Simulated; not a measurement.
# AlSiH3 (triplet): trial inputs and their diagnosis

3 inputs are run for AlSiH3 (triplet) as typed; the log has to tell whether the result can be used and what must change.

Computed with an electronic-structure code, Gaussian basis. Level: the settings change from run to run.

25 further runs of the same task are left out: 2 for a known fault of the program, 8 that didn't finish, 15 set aside as unsound or not needed. Runs told in other sessions of the task aren't counted.

## (1) The geometry

The geometry is a PBE0/def2-TZVP stationary point (not a proven minimum).

5 atoms, charge 0, spin multiplicity 3.

Atoms are counted from 1 here; the program's logs count them from 0.

Bond lengths: Si1–Al2 2.384 Å, Si1–H3 1.491 Å, Si1–H4 1.488 Å, Al2–H5 1.599 Å. Angles: Al2–Si1–H3 128.9°, Al2–Si1–H4 122.2°, H3–Si1–H4 108.9°, Si1–Al2–H5 118.6°.

## (2) Input 1

in.yaml reads:

```yaml
crystal:
  periodic: [false, false, false]
  atoms:
    - {symbol: Si, position_ang: [0.000000, 0.049734, 1.130850]}
    - {symbol: Al, position_ang: [0.000000, -0.102648, -1.247806]}
    - {symbol: H, position_ang: [0.000000, 1.267953, 1.991081]}
    - {symbol: H, position_ang: [0.000000, -1.155684, 2.002693]}
    - {symbol: H, position_ang: [0.000000, 1.249712, -2.101556]}
basis:
  gaussian: {orbitals: "6-31++G**"}
magnetization: {spin_polarized: false, initial_magnetization: 2}
correlation: {method: ccsd_t, electrons: valence}
accuracy: high
frozen_core: true
```

Launch:

```
$ dft run in.yaml --threads 1 --pin off --events-out ev --progress --plain --max-ram 2393MiB
```

Standard output:

```text
Error: YAML parse error: error: line 14 column 1: unknown field `frozen_core`, expected one of crystal, accuracy, basis, kpoints, hamiltonian, magnetization, projection, total_charge, correlation, batch, efield, external_charges, scf, relax, neb, saddle, md, ramp, phonons, dielectric, real_time, elastic, magnetic_configurations, gw, evaluate, workflow, output, checkpoint, execution
  --> <input>:14:1
   |
12 | correlation: {method: ccsd_t, electrons: valence}
13 | accuracy: high
14 | frozen_core: true
   | ^ unknown field `frozen_core`, expected one of crystal, accuracy, basis, kpoints, hamiltonian, magnetization, projection, total_charge, correlation, batch, efield, external_charges, scf, relax, neb, saddle, md, ramp, phonons, dielectric, real_time, elastic, magnetic_configurations, gw, evaluate, workflow, output, checkpoint, execution
```

Wall time 0.03 s (1 thread of Arm Neoverse V1, shared host).

What is wrong: The run was refused. The input holds a key that the program doesn't read here. Cure: remove it or spell it as the reference does.

## (3) Input 2

in.yaml reads:

```yaml
crystal:
  periodic: [false, false, false]
  atoms:
    - {symbol: Si, position_ang: [0.000000, 0.049734, 1.130850]}
    - {symbol: Al, position_ang: [0.000000, -0.102648, -1.247806]}
    - {symbol: H, position_ang: [0.000000, 1.267953, 1.991081]}
    - {symbol: H, position_ang: [0.000000, -1.155684, 2.002693]}
    - {symbol: H, position_ang: [0.000000, 1.249712, -2.101556]}
basis:
  gaussian: {orbitals: 6-31G}
magnetization: {spin_polarized: false, initial_magnetization: 2}
correlation: {method: sc_nevpt2, electrons: all, active_space: {window: {electrons: 4, orbitals: 4}, states: [{multiplicity: 3, weights: [1, 1]}], root: 5}}
```

The command is unchanged.

Standard output:

```text
Error: the active space averages no state 5, counted from zero
```

It took 0.03 s on 1 thread of Arm Neoverse V1, shared host.

What is wrong: The run was refused. The root asked for lies beyond the states averaged. To mend it, average more states or name a lower root.

## (4) Input 3

in.yaml reads:

```yaml
crystal:
  periodic: [false, false, false]
  atoms:
    - {symbol: Si, position_ang: [0.000000, 0.049734, 1.130850]}
    - {symbol: Al, position_ang: [0.000000, -0.102648, -1.247806]}
    - {symbol: H, position_ang: [0.000000, 1.267953, 1.991081]}
    - {symbol: H, position_ang: [0.000000, -1.155684, 2.002693]}
    - {symbol: H, position_ang: [0.000000, 1.249712, -2.101556]}
basis:
  gaussian: {orbitals: cc-pVDZ}
magnetization: {spin_polarized: false, initial_magnetization: 2}
correlation: {method: fic_mrcisd_q, electrons: outside_noble_gas, active_space: {window: {electrons: 4, orbitals: 4}, states: [{multiplicity: 3, irrep: T2g, weights: [1]}]}}
scf: {lower_state_search: off}
```

Same command.

Standard output:

```text
Functional definition: HF
  name "HF"
  cite "Fock, Z. Phys. 61, 126 (1930) doi:10.1007/BF01340294"
  parent pbe
  exchange = exact_x
  correlation = 0
these checks for a lower state are left out or cut short: stability, starts, cluster_reference, orbital_swaps, neighbouring_geometries, increment
the irreps are read with x along [0.000, 1.000, 0.000], y along [0.000, 0.000, 1.000] and z along [1.000, 0.000, 0.000] of the geometry given
967 factors; integrals over basis functions are off by at most 1.7e-7 eV
mean field evaluation 1: about -14489.6047 eV, gradient 9.6e0 eV
mean field evaluation 2: about -14489.6070 eV, gradient 9.6e0 eV
mean field evaluation 4: about -14490.6328 eV, gradient 6.4e-1 eV
mean field evaluation 8: about -14490.6392 eV, gradient 1.4e-3 eV
mean field -14490.63921610 eV, -532.5211690837 hartree, gradient 3.3e-6 eV, S^2 2.000000; 0 other end points of the search recorded, 0 dependent functions left out
reference -14490.63921610 eV, -532.5211690837 hartree; 16, 14 occupied and 35, 37 virtual orbitals, 967 factors
Error: the irrep T2g is not accepted for these orbitals, which take A', A'', or 1 to 2
```

Wall time 0.63 s (1 thread of Arm Neoverse V1, shared host).

What is wrong: The run stopped with an error. The symmetry label isn't among those of the (sub)group in which the program labels its orbitals. Fix: name an irrep that the log lists.

## (5) How the runs ended

| input | level | ended | cause | time |
| --- | --- | --- | --- | --- |
| 1 | CCSD(T) on ROHF/6-31++G** | refused | the input holds a key that the program doesn't read here | 0.03 s |
| 2 | NEVPT2(4,4)/6-31G | refused | the root asked for lies beyond the states averaged | 0.03 s |
| 3 | MRCISD+Q(4,4)/cc-pVDZ | stopped by an error | the symmetry label isn't among those of the (sub)group in which the program labels its orbitals | 0.63 s |

2 refused, 1 stopped by an error.
